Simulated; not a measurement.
# BH3F (doublet): correlated methods under varied settings at distance B1–H4 along a hydrogen transfer = 1.194 Å

Aim: run BH3F (doublet) at one geometry under a spread of methods and options, and see what each costs and gives.

Method: the settings change from run to run; program: unnamed code, Gaussian basis.

16 further runs of the same task are left out: 9 for a known fault of the program, 1 for a mislabelled method, 5 that didn't finish, 1 set aside as unsound or not needed.

## 1. The geometry

The geometry derives from fragments relaxed apart (PBE0/def2-TZVP) and kept rigid, so it is no stationary point. A hydrogen atom is moved between rigid fragments.

5 atoms, charge 0, spin multiplicity 2.

Atoms are counted from 1 here; the program's logs count them from 0.

Bond lengths: B1–H2 1.193 Å, B1–H3 1.193 Å, B1–H4 1.193 Å. Angles: H2–B1–H3 120.0°, H2–B1–H4 120.0°, H3–B1–H4 120.0°.

## 2. BCCD(T) on UHF/def2-SVP

in.yaml

```yaml
crystal:
  periodic: [false, false, false]
  atoms:
    - {symbol: B, position_ang: [-1.554788, 0.000000, 0.000000]}
    - {symbol: H, position_ang: [-2.151522, 1.033571, 0.000000]}
    - {symbol: H, position_ang: [-2.151522, -1.033571, 0.000000]}
    - {symbol: H, position_ang: [-0.361323, 0.000000, 0.000000]}
    - {symbol: F, position_ang: [1.132212, 0.000000, 0.000000]}
basis:
  gaussian: {orbitals: def2-SVP, fitting: {mean_field: def2-universal-jkfit}}
magnetization: {spin_polarized: true, initial_magnetization: 1}
hamiltonian: {pseudopotentials: {relativity: scalar}}
correlation: {method: bccd_t, electrons: outside_noble_gas}
```

Launch:

```
$ dft run in.yaml --threads 1 --pin off --events-out ev --progress --plain --max-ram 2393MiB
```

The program printed (excerpt; [...] marks lines left out):

```text
Functional definition: HF
  name "HF"
  cite "Fock, Z. Phys. 61, 126 (1930) doi:10.1007/BF01340294"
  parent pbe
[...]
206 factors; integrals over basis functions are off by at most 2.6e-1 eV
[...]
mean field -3421.12457506 eV, -125.7240092118 hartree, gradient 2.5e-6 eV, S^2 0.761019; 12 other end points of the search recorded, 0 dependent functions left out
determinant -3421.12457506 eV, -125.7240092118 hartree, with singles and doubles -3428.73381112 eV, -126.0036434792 hartree
determinant -3420.43532012 eV, -125.6986795599 hartree, with singles and doubles -3427.76939172 eV, -125.9682017201 hartree
determinant -3420.42801339 eV, -125.6984110427 hartree, with singles and doubles -3427.76315739 eV, -125.9679726126 hartree
2 core orbitals not correlated: weight in the atoms' cores, before any rotation towards them, 1.000 or more for the frozen orbitals, at most 0.000 for the correlated occupied ones
reference -3421.12457506 eV, -125.7240092118 hartree; 7, 6 occupied and 34, 35 virtual orbitals, 206 factors
second order -6.61391360 eV of doubles, -0.00000000 eV of singles
cycle   1  -7.59607479 eV  change    1.3e-2 eV  update   9.1e-3
[...]
cycle   9  -7.59688879 eV  change   -8.5e-6 eV  update   9.7e-6
perturbative correction -0.11005700 eV, -0.0040445201 hartree
Total energy: -3428.83152084 eV, -126.0072342454 hartree
Relativity: scalar
```

Wall time 1.5 s (1 thread of AMD EPYC 9R45, shared host).

From the report: ⟨S²⟩ of the determinant 0.761 (pure doublet: 0.75); correlation -7.7069 eV; largest double amplitude 0.04.

## 3. BCCD(T) on UHF/cc-pVDZ

Changes to in.yaml since step 2:

```diff
@@ -9,5 +9,5 @@
 basis:
-  gaussian: {orbitals: def2-SVP, fitting: {mean_field: def2-universal-jkfit}}
+  gaussian: {orbitals: cc-pVDZ}
 magnetization: {spin_polarized: true, initial_magnetization: 1}
-hamiltonian: {pseudopotentials: {relativity: scalar}}
-correlation: {method: bccd_t, electrons: outside_noble_gas}
+correlation: {method: bccd_t, electrons: outside_noble_gas, diis_vectors: 1}
+output: {forces: true}
```

Same command.

The program printed (excerpt; [...] marks lines left out):

```text
Functional definition: HF
  name "HF"
  cite "Fock, Z. Phys. 61, 126 (1930) doi:10.1007/BF01340294"
  parent pbe
[...]
386 factors; integrals over basis functions are off by at most 1.2e-3 eV
[...]
mean field -3421.76614091 eV, -125.7475863220 hartree, gradient 1.3e-6 eV, S^2 0.760726; 12 other end points of the search recorded, 0 dependent functions left out
determinant -3421.76614091 eV, -125.7475863220 hartree, with singles and doubles -3429.42949596 eV, -126.0292094257 hartree
determinant -3421.08113712 eV, -125.7224128970 hartree, with singles and doubles -3428.48688745 eV, -125.9945692020 hartree
determinant -3421.07347778 eV, -125.7221314216 hartree, with singles and doubles -3428.48038499 eV, -125.9943302410 hartree
2 core orbitals not correlated: weight in the atoms' cores, before any rotation towards them, 1.000 or more for the frozen orbitals, at most 0.000 for the correlated occupied ones
reference -3421.76614091 eV, -125.7475863220 hartree; 7, 6 occupied and 34, 35 virtual orbitals, 386 factors
second order -6.66272041 eV of doubles, -0.00000000 eV of singles
cycle   1  -7.65068955 eV  change    1.3e-2 eV  update   9.1e-3
[...]
cycle  24  -7.65094591 eV  change   -5.3e-8 eV  update   2.8e-7
perturbative correction -0.10921443 eV, -0.0040135562 hartree
[...]
Total energy: -3429.52630125 eV, -126.0327669545 hartree
Atom 0 at    -1.554788     0.000000     0.000000 Å, force    -1.061556    -0.000000    -0.000000 eV/Å
Atom 1 at    -2.151522     1.033571     0.000000 Å, force    -0.005070     0.363959     0.000000 eV/Å
Atom 2 at    -2.151522    -1.033571     0.000000 Å, force    -0.005071    -0.363959    -0.000000 eV/Å
Atom 3 at    -0.361323     0.000000     0.000000 Å, force     1.058661     0.000000    -0.000000 eV/Å
Atom 4 at     1.132212     0.000000     0.000000 Å, force     0.013036     0.000000     0.000000 eV/Å
Dipole moment:    -0.237081    -0.000000     0.000000 e Å
```

Wall time 4 s (1 thread of AMD EPYC 9R45, shared host).

From the report: ⟨S²⟩ of the determinant 0.761 (pure doublet: 0.75); correlation -7.7602 eV; largest double amplitude 0.04.

## 4. BCCD on UHF/STO-3G

Changes to in.yaml since step 3:

```diff
@@ -9,5 +9,4 @@
 basis:
-  gaussian: {orbitals: cc-pVDZ}
+  gaussian: {orbitals: STO-3G}
 magnetization: {spin_polarized: true, initial_magnetization: 1}
-correlation: {method: bccd_t, electrons: outside_noble_gas, diis_vectors: 1}
-output: {forces: true}
+correlation: {method: bccd, electrons: all}
```

The command is unchanged.

The program printed (excerpt; [...] marks lines left out):

```text
Functional definition: HF
  name "HF"
  cite "Fock, Z. Phys. 61, 126 (1930) doi:10.1007/BF01340294"
  parent pbe
[...]
168 factors; integrals over basis functions are off by at most 3.9e-5 eV
[...]
mean field -3375.18605451 eV, -124.0357997200 hartree, gradient 1.4e-6 eV, S^2 0.752730; 13 other end points of the search recorded, 0 dependent functions left out
determinant -3375.18605451 eV, -124.0357997200 hartree, with singles and doubles -3376.66949220 eV, -124.0903150496 hartree
determinant -3374.93581025 eV, -124.0266034130 hartree, with singles and doubles -3376.38561199 eV, -124.0798826442 hartree
determinant -3374.92645963 eV, -124.0262597842 hartree, with singles and doubles -3376.37640517 eV, -124.0795442998 hartree
determinant -3375.18605451 eV, -124.0357997200 hartree, with singles and doubles -3376.66952260 eV, -124.0903161667 hartree
determinant -3374.93581025 eV, -124.0266034130 hartree, with singles and doubles -3376.38559295 eV, -124.0798819447 hartree
determinant -3374.92645963 eV, -124.0262597842 hartree, with singles and doubles -3376.37638980 eV, -124.0795437350 hartree
reference -3375.18605451 eV, -124.0357997200 hartree; 9, 8 occupied and 4, 5 virtual orbitals, 168 factors
second order -1.02152145 eV of doubles, -0.00000000 eV of singles
cycle   1  -1.48337392 eV  change    9.4e-5 eV  update   7.5e-4
[...]
cycle   4  -1.48318173 eV  change   -1.2e-5 eV  update   1.0e-5
Total energy: -3376.66923625 eV, -124.0903056434 hartree
```

Run time: 0.36 s. Hardware: 1 thread of AMD EPYC 9R45, shared host.

From the report: ⟨S²⟩ of the determinant 0.753 (pure doublet: 0.75); correlation -1.4832 eV; largest double amplitude 0.06.

## 5. BCCD(T) on UHF/cc-pVDZ

Changes to in.yaml since step 4:

```diff
@@ -9,4 +9,6 @@
 basis:
-  gaussian: {orbitals: STO-3G}
+  gaussian: {orbitals: cc-pVDZ}
 magnetization: {spin_polarized: true, initial_magnetization: 1}
-correlation: {method: bccd, electrons: all}
+correlation: {method: bccd_t, electrons: all}
+scf: {lower_state_search: off}
+output: {forces: true}
```

Launched as before.

The program printed (excerpt; [...] marks lines left out):

```text
Functional definition: HF
  name "HF"
  cite "Fock, Z. Phys. 61, 126 (1930) doi:10.1007/BF01340294"
  parent pbe
[...]
386 factors; integrals over basis functions are off by at most 1.2e-3 eV
[...]
mean field -3421.76614091 eV, -125.7475863220 hartree, gradient 1.3e-6 eV, S^2 0.760726; 0 other end points of the search recorded, 0 dependent functions left out
reference -3421.76614091 eV, -125.7475863220 hartree; 9, 8 occupied and 34, 35 virtual orbitals, 386 factors
second order -6.76642273 eV of doubles, -0.00000000 eV of singles
cycle   1  -7.46041634 eV  change   -6.9e-1 eV  update   6.4e-2
[...]
cycle  16  -7.74686198 eV  change    7.3e-8 eV  update   2.9e-7
perturbative correction -0.11077251 eV, -0.0040708147 hartree
[...]
Total energy: -3429.62377540 eV, -126.0363490635 hartree
Atom 0 at    -1.554788     0.000000     0.000000 Å, force    -1.059082    -0.000000     0.000000 eV/Å
Atom 1 at    -2.151522     1.033571     0.000000 Å, force     0.003519     0.349283    -0.000000 eV/Å
Atom 2 at    -2.151522    -1.033571     0.000000 Å, force     0.003519    -0.349283    -0.000000 eV/Å
Atom 3 at    -0.361323     0.000000     0.000000 Å, force     1.041945    -0.000000     0.000000 eV/Å
Atom 4 at     1.132212     0.000000     0.000000 Å, force     0.010098    -0.000000     0.000000 eV/Å
Dipole moment:    -0.237254    -0.000000     0.000000 e Å
Checks for a lower state left out: starts, cluster_reference, orbital_swaps, neighbouring_geometries, increment
```

Wall time 4.3 s (1 thread of AMD EPYC 9R45, shared host).

From the report: ⟨S²⟩ of the determinant 0.761 (pure doublet: 0.75); correlation -7.8576 eV; largest double amplitude 0.04.

## 6. CCSD(T) on UHF/cc-pVDZ

Changes to in.yaml since step 5:

```diff
@@ -11,4 +11,3 @@
 magnetization: {spin_polarized: true, initial_magnetization: 1}
-correlation: {method: bccd_t, electrons: all}
-scf: {lower_state_search: off}
-output: {forces: true}
+correlation: {method: ccsd_t, electrons: outside_noble_gas}
+accuracy: high
```

Same command.

The program printed (excerpt; [...] marks lines left out):

```text
Functional definition: HF
  name "HF"
  cite "Fock, Z. Phys. 61, 126 (1930) doi:10.1007/BF01340294"
  parent pbe
[...]
864 factors; integrals over basis functions are off by at most 3.7e-9 eV
[...]
mean field -3421.76617399 eV, -125.7475875376 hartree, gradient 3.4e-8 eV, S^2 0.760726; 12 other end points of the search recorded, 0 dependent functions left out
determinant -3421.76617399 eV, -125.7475875376 hartree, with singles and doubles -3429.42952524 eV, -126.0292105019 hartree
determinant -3421.08116431 eV, -125.7224138961 hartree, with singles and doubles -3428.48691242 eV, -125.9945701196 hartree
determinant -3421.07350393 eV, -125.7221323827 hartree, with singles and doubles -3428.48040867 eV, -125.9943311110 hartree
2 core orbitals not correlated: weight in the atoms' cores, before any rotation towards them, 1.000 or more for the frozen orbitals, at most 0.000 for the correlated occupied ones
reference -3421.76617399 eV, -125.7475875376 hartree; 7, 6 occupied and 34, 35 virtual orbitals, 864 factors
second order -6.66275144 eV of doubles, -0.00000000 eV of singles
cycle   1  -7.66367270 eV  change   -3.2e-4 eV  update   1.2e-3
[...]
cycle  20  -7.66518389 eV  change  -4.0e-10 eV  update   1.1e-9
perturbative correction -0.09638192 eV, -0.0035419701 hartree
Total energy: -3429.52773979 eV, -126.0328198200 hartree
```

Run time: 2.6 s. Hardware: 1 thread of AMD EPYC 9R45, shared host.

From the report: ⟨S²⟩ of the determinant 0.761 (pure doublet: 0.75); correlation -7.7616 eV; T1 0.024; largest double amplitude 0.04.

## 7. CCSDT(Q) on ROHF/STO-3G

Changes to in.yaml since step 6:

```diff
@@ -9,5 +9,4 @@
 basis:
-  gaussian: {orbitals: cc-pVDZ}
-magnetization: {spin_polarized: true, initial_magnetization: 1}
-correlation: {method: ccsd_t, electrons: outside_noble_gas}
-accuracy: high
+  gaussian: {orbitals: STO-3G}
+magnetization: {spin_polarized: false, initial_magnetization: 1}
+correlation: {method: ccsdt_q, electrons: all}
```

Same command.

The program printed (excerpt; [...] marks lines left out):

```text
Functional definition: HF
  name "HF"
  cite "Fock, Z. Phys. 61, 126 (1930) doi:10.1007/BF01340294"
  parent pbe
[...]
197 factors; integrals over basis functions are off by at most 5.1e-8 eV
[...]
mean field -3375.16651947 eV, -124.0350818204 hartree, gradient 2.3e-6 eV, S^2 0.750000; 13 other end points of the search recorded, 0 dependent functions left out
[...]
determinant -3375.16651947 eV, -124.0350818204 hartree, with singles and doubles -3376.66944968 eV, -124.0903134869 hartree
determinant -3374.93245432 eV, -124.0264800849 hartree, with singles and doubles -3376.38568594 eV, -124.0798853618 hartree
determinant -3374.92310959 eV, -124.0261366724 hartree, with singles and doubles -3376.37647939 eV, -124.0795470274 hartree
determinant -3375.16651947 eV, -124.0350818204 hartree, with singles and doubles -3376.66949119 eV, -124.0903150125 hartree
determinant -3374.93245432 eV, -124.0264800849 hartree, with singles and doubles -3376.38566695 eV, -124.0798846639 hartree
determinant -3374.92310959 eV, -124.0261366724 hartree, with singles and doubles -3376.37646421 eV, -124.0795464694 hartree
[...]
reference -3375.16651947 eV, -124.0350818204 hartree; 9, 8 occupied and 4, 5 virtual orbitals, 197 factors
second order -1.02596363 eV of doubles, -0.00793867 eV of singles
cycle   1  -1.34113972 eV  change   -3.1e-1 eV  update   4.1e-2
[...]
cycle  20  -1.51405015 eV  change   -7.2e-8 eV  update   1.6e-6
perturbative correction -0.00024021 eV, -0.0000088275 hartree
Total energy: -3376.68080982 eV, -124.0907309646 hartree
```

It took 3.4 s on 1 thread of AMD EPYC 9R45, shared host; peak memory 0.26 GiB.

From the report: correlation -1.5143 eV; T1 0.006; largest double amplitude 0.06.

## 8. CCSD on UHF/cc-pVDZ

Changes to in.yaml since step 7:

```diff
@@ -9,4 +9,5 @@
 basis:
-  gaussian: {orbitals: STO-3G}
-magnetization: {spin_polarized: false, initial_magnetization: 1}
-correlation: {method: ccsdt_q, electrons: all}
+  gaussian: {orbitals: cc-pVDZ}
+magnetization: {spin_polarized: true, initial_magnetization: 1}
+correlation: {method: ccsd, electrons: all}
+accuracy: high
```

The command is unchanged.

The program printed (excerpt; [...] marks lines left out):

```text
Functional definition: HF
  name "HF"
  cite "Fock, Z. Phys. 61, 126 (1930) doi:10.1007/BF01340294"
  parent pbe
[...]
864 factors; integrals over basis functions are off by at most 3.7e-9 eV
[...]
mean field -3421.76617399 eV, -125.7475875376 hartree, gradient 3.4e-8 eV, S^2 0.760726; 12 other end points of the search recorded, 0 dependent functions left out
determinant -3421.76617399 eV, -125.7475875376 hartree, with singles and doubles -3429.52546664 eV, -126.0327362832 hartree
determinant -3421.08116431 eV, -125.7224138961 hartree, with singles and doubles -3428.58290930 eV, -125.9980979398 hartree
determinant -3421.07350393 eV, -125.7221323827 hartree, with singles and doubles -3428.57639258 eV, -125.9978584546 hartree
reference -3421.76617399 eV, -125.7475875376 hartree; 9, 8 occupied and 34, 35 virtual orbitals, 864 factors
second order -6.76645675 eV of doubles, -0.00000000 eV of singles
cycle   1  -7.75960722 eV  change   -3.1e-4 eV  update   1.2e-3
[...]
cycle  20  -7.76112173 eV  change  -6.0e-10 eV  update   1.1e-9
Total energy: -3429.52729572 eV, -126.0328035006 hartree
```

Run time: 3 s. Hardware: 1 thread of AMD EPYC 9R45, shared host.

From the report: ⟨S²⟩ of the determinant 0.761 (pure doublet: 0.75); correlation -7.7611 eV; T1 0.021; largest double amplitude 0.04.

## 9. All runs side by side

Where basis and cores are those of an earlier UCCSDT(Q)/cc-pVDZ run (-3429.5524 eV), and the state is the same kind, the miss against it is given.

```csv
level,correlated,functions,energy (eV),from UCCSDT(Q) (meV),time
BCCD(T) on UHF/def2-SVP (relativity set),outside noble gas,43,-3428.8315,,1.5 s
BCCD(T) on UHF/cc-pVDZ,outside noble gas,43,-3429.5263,26.1,4 s
BCCD on UHF/STO-3G,all,13,-3376.6692,,0.36 s
BCCD(T) on UHF/cc-pVDZ,all,43,-3429.6238,,4.3 s
CCSD(T) on UHF/cc-pVDZ,outside noble gas,43,-3429.5277,24.7,2.6 s
CCSDT(Q) on ROHF/STO-3G,all,13,-3376.6808,,3.4 s
CCSD on UHF/cc-pVDZ,all,43,-3429.5273,,3 s
```

## 10. Outcome

| quantity | value |
| --- | --- |
| runs | 7 |
| quickest | BCCD on UHF/STO-3G, 0.36 s |
| slowest | BCCD(T) on UHF/cc-pVDZ, 4.3 s |

Total energies in different bases, with other cores or another treatment of relativity can't be set against each other. BCCD(T) on UHF/cc-pVDZ took 12 times as long as BCCD on UHF/STO-3G; the jobs differ in more than the method. Among the correlated runs with a miss given, it spans +25 to +26 meV.
